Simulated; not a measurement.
CoSi in space group P2_13 (No. 198; Co on 4a, Si on 4a), DFT-PBEsol with PAW potentials, all energies at zero smearing, with the estimated change up to a 700 eV cutoff added, with one set of potentials and settings (totals compare only within such a set). Cell of 8 atoms (4 Co, 4 Si): -22863.788 eV.

```
element                                reference phase  E (eV/atom)
-------  ---------------------------------------------  -----------
Co       P6_3/mmc, 2 atoms in the cell, spin-polarised   -5092.9959
Si                          Fd-3m, 2 atoms in the cell    -621.4920
```

Formation energy per atom, worked out: (-22863.788 − 4×(-5092.9959) − 4×(-621.4920))/8 = -0.730 eV/atom (-70 kJ per mol of atoms), at 0 K, without zero-point energy or fitted corrections.

Measured, for comparison: ΔH_f (eV/atom) -0.51 [room temperature; 298 K; as given in Amanda Wang, Ryan Kingsbury, Matthew McDermott et al., Scientific Reports (2021), doi:10.1038/s41598-021-94550-5] against -0.73. The calculation is for a static lattice.

The PBEsol relaxation kept the symmetry of its start; of distortions, only those at the zone centre were tested. The workflow began spin-polarised and lost its moments. The references are the lowest solids computed at this level, not always the standard phases.

Potentials: the later of the program's two PAW sets.
